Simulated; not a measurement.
Rock-salt CaTe, treated with LDA (plane waves, PAW).

Settings: plane-wave cutoff 520 eV, 10×10×10 k mesh, Fermi–Dirac smearing 0.01 eV, scalar-relativistic PAW data made under PBE.

Pressure at four volumes; x = ln(V/29.920 Å³). One pressure is withheld.

| V (Å³/atom) | x | P (GPa) |
|---|---|---|
| 28.125 | -0.0619 | ? |
| 28.724 | -0.0408 | 1.96 |
| 29.920 | 0.0000 | -0.01 |
| 31.716 | 0.0583 | -2.31 |

Problem. Pass a parabola P(x) through the three rows shown, estimate the bulk modulus and its pressure derivative near zero pressure, and predict the withheld pressure.

Solution. Slopes between the rows: (-0.01 − (1.96))/(0.0000 − (-0.0408)) = -48.28 and (-2.31 − (-0.01))/(0.0583 − (0.0000)) = -39.45 GPa. Their difference over the span 0.0991 is c = 8.83/0.0991 = 89.1 GPa, so P(x) = 1.96 + (-48.28)(x − (-0.0408)) + 89.1 (x − (-0.0408))(x − (0.0000)). At the middle row B = −dP/dx = −[-48.28 + 89.1 × 0.0408] = 44.6 GPa, and B′ = dB/dP = 2c/B = 4.0. At x = -0.0619 the parabola gives 3.10 GPa; the run gives 3.11 GPa. The Birch–Murnaghan fit to the energies at all volumes has B0 = 44.5 GPa and B′ = 4.1.

Measured, for comparison: bulk modulus 41.8 GPa (temperature not stated, no zero-point or thermal correction; as tabulated in Roshan et al. (2021), arXiv:2110.13857). Computed (rounded) less measured: bulk modulus +6 %. A static lattice is as a rule a little smaller and stiffer than an uncorrected measurement, which can account for part of this.

Spin–orbit coupling is not included.

The program is a first-principles code.
